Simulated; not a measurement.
# Data sheet: SiC (DFT)

SiC:
```xyz
8
Lattice="3.0941 0.0000 0.0000 -1.5471 2.6796 0.0000 0.0000 0.0000 10.1292" Properties=species:S:1:pos:R:3 pbc="T T T"
Si     1.5471     0.8932     9.4996
Si     0.0000     1.7864     4.4350
Si     0.0000     0.0000     6.9678
Si     0.0000     0.0000     1.9033
C      1.5471     0.8932     7.5949
C      0.0000     1.7864     2.5303
C      0.0000     0.0000     5.0691
C      0.0000     0.0000     0.0045
```

Space group P6_3mc (No. 186), 4H polytype; conventional cell a = b = 3.0941 Å, c = 10.1292 Å, α = β = 90.00°, γ = 120.00°.

Method: the unnamed program at the PBE level (PAW). The cell and atoms are relaxed at this level. Other levels are named where they apply.

Cell and energy:

Volume per atom: 10.50 Å³
Density: 3.17 g/cm³
Formation energy from the elements (no fitted shifts): -0.20 eV/atom

Electronic structure:

Band gap: 2.22 eV (indirect)
Valence-band maximum: at Γ
Conduction-band minimum: at M (3 equivalent valleys)
Smallest direct gap on the standard path: 3.34 eV
Electron effective mass: 0.28, 0.31, 0.57 mₑ (principal values)
Hole effective mass, band 1 of 2 at the edge: 3.4 along x, 1.6 along z (mₑ)
Hole effective mass, band 2 of 2 at the edge: 0.30 along x, 1.6 along z (mₑ)

Mechanics:

Bulk modulus (Birch–Murnaghan fit): 2130 kbar
Pressure derivative B′: 3.9

Measured values beside these (the calculation is for a static lattice, so differences also hold thermal and zero-point effects unless the basis says static lattice):

| quantity | measured | PBE | basis and source |
|---|---|---|---|
| gap (eV) | 3.26 | 2.22 | temperature not stated; as given in Daiki Deguchi, Kazunori Sato, Hiori Kino et al., Japanese Journal of Applied Physics (2016), arXiv:1512.06930 |

The PBE relaxation kept the symmetry of its start. The references are the lowest solids computed at this level, not always the standard phases.

Potentials: the earlier of the program's two PAW sets.
